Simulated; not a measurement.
# NaH₂− (singlet): correlated methods under varied settings at distance Na1–H2 = 2.269 Å

Aim: run NaH₂− (singlet) at one geometry under a spread of methods and options, and see what each costs and gives.

The runs use an electronic-structure code, Gaussian basis; the settings change from run to run.

27 further runs of the same task are left out: 11 for a known fault of the program, 1 for a mislabelled method, 7 that didn't finish, 8 set aside as unsound or not needed.

**1. What is computed**

The geometry derives from a PBE0/def2-TZVPD stationary point (not a proven minimum). One bond is set to the value named and the two fragments are kept rigid.

3 atoms, charge -1, spin multiplicity 1.

Atoms are counted from 1 here; the program's logs count them from 0.

Bond lengths: Na1–H2 2.269 Å, Na1–H3 2.066 Å. Angles: H2–Na1–H3 180.0°.

**2. CCSDT on RHF/def2-mTZVP**

Contents of in.yaml:

```yaml
crystal:
  periodic: [false, false, false]
  atoms:
    - {symbol: Na, position_ang: [0.000000, 0.000000, 0.067747]}
    - {symbol: H, position_ang: [0.000000, 0.000000, -2.201253]}
    - {symbol: H, position_ang: [0.000000, 0.000000, 2.133507]}
basis:
  gaussian: {orbitals: def2-mTZVP}
total_charge: -1
magnetization: {spin_polarized: false}
correlation: {method: ccsdt, electrons: outside_noble_gas}
scf: {lower_state_search: off}
output: {forces: true}
```

The run is started by

```
$ dft run in.yaml --threads 1 --pin off --events-out ev --progress --plain --max-ram 2393MiB
```

Standard output:

```text
Functional definition: HF
  name "HF"
  cite "Fock, Z. Phys. 61, 126 (1930) doi:10.1007/BF01340294"
  parent pbe
  exchange = exact_x
  correlation = 0
these checks for a lower state are left out or cut short: starts, cluster_reference, orbital_swaps, neighbouring_geometries, increment
360 factors; integrals over basis functions are off by at most 1.1e-7 eV
mean field evaluation 1: about -4433.7345 eV, gradient 3.9e0 eV
mean field evaluation 2: about -4433.7363 eV, gradient 3.9e0 eV
mean field evaluation 4: about -4433.8662 eV, gradient 2.4e-1 eV
mean field evaluation 8: about -4433.8665 eV, gradient 1.2e-6 eV
mean field -4433.86654587 eV, -162.9415901779 hartree, gradient 2.7e-6 eV, S^2 0.000000; 0 other end points of the search recorded, 0 dependent functions left out
5 core orbitals not correlated: weight in the atoms' cores, before any rotation towards them, 1.000 or more for the frozen orbitals, at most 0.000 for the correlated occupied ones
reference -4433.86654587 eV, -162.9415901779 hartree; 2, 2 occupied and 13, 13 virtual orbitals, 360 factors
second order -0.65417777 eV of doubles, -0.00000000 eV of singles
cycle   1  -0.86484484 eV  change   -2.1e-1 eV  update   5.6e-2
cycle   2  -1.04217362 eV  change   -1.8e-1 eV  update   3.1e-2
cycle   3  -1.05311077 eV  change   -1.1e-2 eV  update   1.0e-2
cycle   4  -1.05326108 eV  change   -1.5e-4 eV  update   4.1e-3
cycle   5  -1.05413799 eV  change   -8.8e-4 eV  update   1.8e-3
cycle   6  -1.05415363 eV  change   -1.6e-5 eV  update   7.3e-4
cycle   7  -1.05448649 eV  change   -3.3e-4 eV  update   2.2e-4
cycle   8  -1.05458124 eV  change   -9.5e-5 eV  update   7.0e-5
cycle   9  -1.05454866 eV  change    3.3e-5 eV  update   2.4e-5
cycle  10  -1.05454949 eV  change   -8.3e-7 eV  update   5.5e-6
cycle  11  -1.05454718 eV  change    2.3e-6 eV  update   2.3e-6
cycle  12  -1.05454805 eV  change   -8.7e-7 eV  update   8.3e-7
cycle  13  -1.05454823 eV  change   -1.8e-7 eV  update   2.5e-7
the calculation of the forces begins
Total energy: -4434.92109410 eV, -162.9803441107 hartree
Atom 0 at     0.000000     0.000000     0.067747 Å, force    -0.000000     0.000000    -0.388752 eV/Å
Atom 1 at     0.000000     0.000000    -2.201253 Å, force     0.000000     0.000000     0.268441 eV/Å
Atom 2 at     0.000000     0.000000     2.133507 Å, force    -0.000000    -0.000000     0.120311 eV/Å
Dipole moment:     0.000000     0.000000     0.119078 e Å
Checks for a lower state left out: starts, cluster_reference, orbital_swaps, neighbouring_geometries, increment
```

Wall time 0.54 s (1 thread of Intel Xeon Platinum 8259CL at 2.50GHz, shared host).

From the report: correlation -1.0545 eV; T1 0.028; largest double amplitude 0.05.

**3. NEVPT2(4,3)/6-31G**

Contents of in.yaml:

```yaml
crystal:
  periodic: [false, false, false]
  atoms:
    - {symbol: Na, position_ang: [0.000000, 0.000000, 0.067747]}
    - {symbol: H, position_ang: [0.000000, 0.000000, -2.201253]}
    - {symbol: H, position_ang: [0.000000, 0.000000, 2.133507]}
basis:
  gaussian: {orbitals: 6-31G}
total_charge: -1
correlation: {method: sc_nevpt2, electrons: outside_noble_gas, active_space: {window: {electrons: 4, orbitals: 3}}}
accuracy: high
```

Launched as before.

Standard output:

```text
Functional definition: HF
  name "HF"
  cite "Fock, Z. Phys. 61, 126 (1930) doi:10.1007/BF01340294"
  parent pbe
  exchange = exact_x
  correlation = 0
328 factors; integrals over basis functions are off by at most 5.8e-9 eV
mean field evaluation 1: about -4433.3299 eV, gradient 4.1e0 eV
mean field evaluation 2: about -4433.3419 eV, gradient 4.2e0 eV
mean field evaluation 4: about -4433.5105 eV, gradient 1.3e-1 eV
mean field evaluation 8: about -4433.5106 eV, gradient 1.9e-5 eV
mean field -4433.51058647 eV, -162.9285089115 hartree, gradient 5.2e-8 eV, S^2 0.000000; 0 other end points of the search recorded, 0 dependent functions left out
reference -4433.51058647 eV, -162.9285089115 hartree; 7, 7 occupied and 10, 10 virtual orbitals, 328 factors
state -4434.00767607 eV, -162.9467766172 hartree
state -4434.00767607 eV, -162.9467766172 hartree; corrected -4434.29417368 eV, -162.9573052102 hartree
state -4433.98635793 eV, -162.9459931901 hartree
state -4433.98635793 eV, -162.9459931901 hartree; corrected -4434.27751219 eV, -162.9566929117 hartree
state -4434.00767607 eV, -162.9467766172 hartree; corrected -4434.29417368 eV, -162.9573052102 hartree
Total energy: -4434.29417368 eV, -162.9573052102 hartree
```

Run time: 0.54 s. Hardware: 1 thread of Intel Xeon Platinum 8259CL at 2.50GHz, shared host.

From the report: 9 determinants; active occupations 2.00, 1.94, 0.06.

**4. HF/def2-mTZVP**

Contents of in.yaml:

```yaml
crystal:
  periodic: [false, false, false]
  atoms:
    - {symbol: Na, position_ang: [0.000000, 0.000000, 0.067747]}
    - {symbol: H, position_ang: [0.000000, 0.000000, -2.201253]}
    - {symbol: H, position_ang: [0.000000, 0.000000, 2.133507]}
basis:
  gaussian: {orbitals: def2-mTZVP, fitting: {mean_field: def2-universal-jkfit}}
total_charge: -1
magnetization: {spin_polarized: true, initial_magnetization: 0}
hamiltonian: {xc: hf}
output: {orbitals: {seedname: orbitals}}
```

Same command.

Standard output:

```text
Functional definition: HF
  name "HF"
  cite "Fock, Z. Phys. 61, 126 (1930) doi:10.1007/BF01340294"
  parent pbe
  exchange = exact_x
  correlation = 0
148 factors; integrals over basis functions are off by at most 1.1e0 eV
mean field evaluation 1: about -4433.7372 eV, gradient 2.8e0 eV
mean field evaluation 2: about -4433.8567 eV, gradient 6.7e-1 eV
mean field evaluation 4: about -4433.8670 eV, gradient 8.2e-4 eV
mean field evaluation 8: about -4433.2003 eV, gradient 3.0e0 eV
mean field evaluation 16: about -4433.8481 eV, gradient 4.2e-1 eV
mean field -4433.86703746 eV, -162.9416082438 hartree, gradient 1.0e-5 eV, S^2 0.000000; 0 other end points of the search recorded, 0 dependent functions left out
reference -4433.86703746 eV, -162.9416082438 hartree; 7, 7 occupied and 13, 13 virtual orbitals, 148 factors
Total energy: -4433.86703746 eV, -162.9416082438 hartree
```

Run time: 0.18 s. Hardware: 1 thread of Intel Xeon Platinum 8259CL at 2.50GHz, shared host.

From the report: ⟨S²⟩ of the determinant 0.000 (pure singlet: 0.00).

**5. NEVPT4(SD)(2,7)/def2-SVP**

Contents of in.yaml:

```yaml
crystal:
  periodic: [false, false, false]
  atoms:
    - {symbol: Na, position_ang: [0.000000, 0.000000, 0.067747]}
    - {symbol: H, position_ang: [0.000000, 0.000000, -2.201253]}
    - {symbol: H, position_ang: [0.000000, 0.000000, 2.133507]}
basis:
  gaussian: {orbitals: def2-SVP}
total_charge: -1
correlation: {method: fic_nevpt4_sd, electrons: outside_noble_gas, active_space: {window: {electrons: 2, orbitals: 7}}}
```

Same command.

Standard output:

```text
Functional definition: HF
  name "HF"
  cite "Fock, Z. Phys. 61, 126 (1930) doi:10.1007/BF01340294"
  parent pbe
  exchange = exact_x
  correlation = 0
237 factors; integrals over basis functions are off by at most 7.3e-4 eV
mean field evaluation 1: about -4432.0700 eV, gradient 3.9e0 eV
mean field evaluation 2: about -4432.0821 eV, gradient 3.9e0 eV
mean field evaluation 4: about -4432.2273 eV, gradient 1.4e-1 eV
mean field evaluation 8: about -4432.2272 eV, gradient 6.3e-7 eV
mean field -4432.22722003 eV, -162.8813460644 hartree, gradient 1.6e-6 eV, S^2 0.000000; 0 other end points of the search recorded, 0 dependent functions left out
reference -4432.22722003 eV, -162.8813460644 hartree; 7, 7 occupied and 18, 18 virtual orbitals, 237 factors
state -4432.94811399 eV, -162.9078384288 hartree
state -4432.94811399 eV, -162.9078384288 hartree; corrected -4433.66634392 eV, -162.9342328921 hartree
state -4432.94797338 eV, -162.9078332617 hartree
state -4432.94797338 eV, -162.9078332617 hartree; corrected -4433.66260005 eV, -162.9340953073 hartree
state -4432.94811399 eV, -162.9078384288 hartree; corrected -4433.66634392 eV, -162.9342328921 hartree
the orbitals are reached from a further start. From the first start the search ends at -4432.94796415 eV, -162.9078329225 hartree
Total energy: -4433.66634392 eV, -162.9342328921 hartree
```

Wall time 2.7 s (1 thread of Intel Xeon Platinum 8259CL at 2.50GHz, shared host).

From the report: 25 determinants; active occupations 1.95, 0.04, 0.00, 0.00, 0.00, 0.00, 0.00.

**6. HF/def2-mTZVP**

Contents of in.yaml:

```yaml
crystal:
  periodic: [false, false, false]
  atoms:
    - {symbol: Na, position_ang: [0.000000, 0.000000, 0.067747]}
    - {symbol: H, position_ang: [0.000000, 0.000000, -2.201253]}
    - {symbol: H, position_ang: [0.000000, 0.000000, 2.133507]}
basis:
  gaussian: {orbitals: def2-mTZVP}
total_charge: -1
magnetization: {spin_polarized: false}
hamiltonian: {xc: hf}
output: {forces: true, orbitals: {seedname: orbitals}}
```

Launched as before.

Standard output:

```text
Functional definition: HF
  name "HF"
  cite "Fock, Z. Phys. 61, 126 (1930) doi:10.1007/BF01340294"
  parent pbe
  exchange = exact_x
  correlation = 0
234 factors; integrals over basis functions are off by at most 2.4e-4 eV
mean field evaluation 1: about -4433.7349 eV, gradient 3.9e0 eV
mean field evaluation 2: about -4433.7363 eV, gradient 3.9e0 eV
mean field evaluation 4: about -4433.8661 eV, gradient 2.4e-1 eV
mean field evaluation 8: about -4433.8665 eV, gradient 9.4e-6 eV
mean field -4433.86652469 eV, -162.9415893996 hartree, gradient 2.3e-5 eV, S^2 0.000000; 0 other end points of the search recorded, 0 dependent functions left out
the calculation of the forces begins
reference -4433.86652469 eV, -162.9415893996 hartree; 7, 7 occupied and 13, 13 virtual orbitals, 234 factors
Total energy: -4433.86652469 eV, -162.9415893996 hartree
Atom 0 at     0.000000     0.000000     0.067747 Å, force     0.000000     0.000000    -0.413609 eV/Å
Atom 1 at     0.000000     0.000000    -2.201253 Å, force    -0.000000    -0.000000     0.356265 eV/Å
Atom 2 at     0.000000     0.000000     2.133507 Å, force    -0.000000     0.000000     0.057344 eV/Å
Dipole moment:     0.000000    -0.000000     0.137461 e Å
```

Wall time 0.18 s (1 thread of Intel Xeon Platinum 8259CL at 2.50GHz, shared host).

**7. CCSDTQ on RHF/def2-mTZVP**

in.yaml, as its differences from that of step 6:

```diff
@@ -10,3 +10,4 @@
 magnetization: {spin_polarized: false}
-hamiltonian: {xc: hf}
-output: {forces: true, orbitals: {seedname: orbitals}}
+correlation: {method: ccsdtq, electrons: outside_noble_gas}
+scf: {lower_state_search: light}
+output: {forces: true}
```

Same command.

Standard output:

```text
Functional definition: HF
  name "HF"
  cite "Fock, Z. Phys. 61, 126 (1930) doi:10.1007/BF01340294"
  parent pbe
  exchange = exact_x
  correlation = 0
360 factors; integrals over basis functions are off by at most 1.1e-7 eV
mean field evaluation 1: about -4433.7345 eV, gradient 3.9e0 eV
mean field evaluation 2: about -4433.7363 eV, gradient 3.9e0 eV
mean field evaluation 4: about -4433.8662 eV, gradient 2.4e-1 eV
mean field evaluation 8: about -4433.8665 eV, gradient 1.2e-6 eV
mean field evaluation 16: about -4433.8665 eV, gradient 2.7e-6 eV
mean field evaluation 32: about -4422.0749 eV, gradient 8.2e-3 eV
mean field -4433.86654587 eV, -162.9415901779 hartree, gradient 2.7e-6 eV, S^2 0.000000; 0 other end points of the search recorded, 0 dependent functions left out
5 core orbitals not correlated: weight in the atoms' cores, before any rotation towards them, 1.000 or more for the frozen orbitals, at most 0.000 for the correlated occupied ones
reference -4433.86654587 eV, -162.9415901779 hartree; 2, 2 occupied and 13, 13 virtual orbitals, 360 factors
second order -0.65417777 eV of doubles, -0.00000000 eV of singles
cycle   1  -0.86484482 eV  change   -2.1e-1 eV  update   5.6e-2
cycle   2  -1.04215632 eV  change   -1.8e-1 eV  update   3.1e-2
cycle   3  -1.05316606 eV  change   -1.1e-2 eV  update   1.0e-2
cycle   4  -1.05340729 eV  change   -2.4e-4 eV  update   4.2e-3
cycle   5  -1.05443214 eV  change   -1.0e-3 eV  update   1.9e-3
cycle   6  -1.05451038 eV  change   -7.8e-5 eV  update   7.8e-4
cycle   7  -1.05486631 eV  change   -3.6e-4 eV  update   2.4e-4
cycle   8  -1.05496812 eV  change   -1.0e-4 eV  update   7.7e-5
cycle   9  -1.05493187 eV  change    3.6e-5 eV  update   2.7e-5
cycle  10  -1.05493358 eV  change   -1.7e-6 eV  update   6.2e-6
cycle  11  -1.05493103 eV  change    2.5e-6 eV  update   2.7e-6
cycle  12  -1.05493183 eV  change   -8.0e-7 eV  update   1.0e-6
cycle  13  -1.05493187 eV  change   -4.2e-8 eV  update   3.2e-7
the calculation of the forces begins
Total energy: -4434.92147773 eV, -162.9803582090 hartree
Atom 0 at     0.000000     0.000000     0.067747 Å, force    -0.000000    -0.000000    -0.388708 eV/Å
Atom 1 at     0.000000     0.000000    -2.201253 Å, force    -0.000000    -0.000000     0.268439 eV/Å
Atom 2 at     0.000000     0.000000     2.133507 Å, force     0.000000     0.000000     0.120269 eV/Å
Dipole moment:    -0.000000     0.000000     0.119013 e Å
```

Wall time 1.4 s (1 thread of Intel Xeon Platinum 8259CL at 2.50GHz, shared host).

From the report: correlation -1.0549 eV; T1 0.028; largest double amplitude 0.05.

**8. All runs side by side**

| level | correlated | functions | energy (eV) | time |
| --- | --- | --- | --- | --- |
| CCSDT on RHF/def2-mTZVP | outside noble gas | 20 | -4434.9211 | 0.54 s |
| NEVPT2(4,3)/6-31G | outside noble gas | 17 | -4434.2942 | 0.54 s |
| HF/def2-mTZVP |  | 20 | -4433.8670 | 0.18 s |
| NEVPT4(SD)(2,7)/def2-SVP | outside noble gas | 25 | -4433.6663 | 2.7 s |
| HF/def2-mTZVP |  | 20 | -4433.8665 | 0.18 s |
| CCSDTQ on RHF/def2-mTZVP | outside noble gas | 20 | -4434.9215 | 1.4 s |

**9. Results**

```
quantity                            value
    runs                                6
quickest            HF/def2-mTZVP, 0.18 s
 slowest  NEVPT4(SD)(2,7)/def2-SVP, 2.7 s
```

What this shows: Total energies in different bases, with other cores or another treatment of relativity can't be set against each other. NEVPT4(SD)(2,7)/def2-SVP took 15 times as long as HF/def2-mTZVP; the jobs differ in more than the method.
